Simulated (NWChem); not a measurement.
**CAM-B3LYP/def2-SVP run of CH4O (methanol)**

Aim: a single-point energy of CH4O (methanol). 

Program for the calculation: NWChem 7.3.0.

8 further runs of the same task are left out: 8 set aside as unsound or not needed.

### 1 The structure to begin with

CH4O: 6 atoms, total charge 0, spin state singlet. As SMILES, `CO`. The shape is that of a PBE0-D4/def2-TZVP optimisation.

Bond lengths: C1–O2 1.409 Å, C1–H3 1.090 Å, C1–H4 1.097 Å, C1–H5 1.097 Å, O2–H6 0.959 Å. Angles: C1–O2–H6 108.5°, O2–C1–H3 107.0°, O2–C1–H4 112.4°, O2–C1–H5 112.4°, H3–C1–H4 108.1°, H3–C1–H5 108.1°, H4–C1–H5 108.6°.

### 2 A single-point energy at CAM-B3LYP/def2-SVP

The input, geom.nw:

```
start geom
title "CH4O CAM-B3LYP"
memory total 2200 mb

geometry units angstrom noautosym nocenter noautoz
 C     -0.088400    -0.207400    -0.275700
 O     -0.165000     0.316500     1.030100
 H     -0.864700    -0.968400    -0.360900
 H      0.878800    -0.683600    -0.479200
 H     -0.272700     0.554400    -1.043400
 H      0.512100     0.988500     1.129100
end

basis "ao basis" spherical bse
 * library def2-SVP
end

dft
 xc xcamb88 1.00 lyp 0.81 vwn_5 0.19 hfexch 1.00
 cam 0.33 cam_alpha 0.19 cam_beta 0.46
 grid fine
 convergence energy 1e-06
 direct
 maxiter 100
 mulliken
 noprint "final vectors analysis"
end

task dft energy
```

The run is started by

```console
$ nwchem geom.nw > geom.out
```

**Question.** What will come out? Wanted: total energy; dipole moment.

**Answer.** As computed:

At CAM-B3LYP/def2-SVP:

```
     quantity          value
 total energy  -115.57765 Eh
dipole moment         1.68 D
```

**Reading.** Mulliken charges run from -0.34 on O2 to +0.16 on H6; they depend strongly on the basis. Experiment gives 1.70 D for the dipole moment (NIST CCCBDB), so the computed value is 0.02 D (1.3 %) too low.

**Sources of the measured values.**

NIST CCCBDB quotes, for the gas: dipole moment 1.7 D.

The NWChem run behind this (6 atoms in its input) took 4.2 s of wall time on one thread of Intel Xeon 6975P-C (Granite Rapids). The host was shared, so the time is rough.
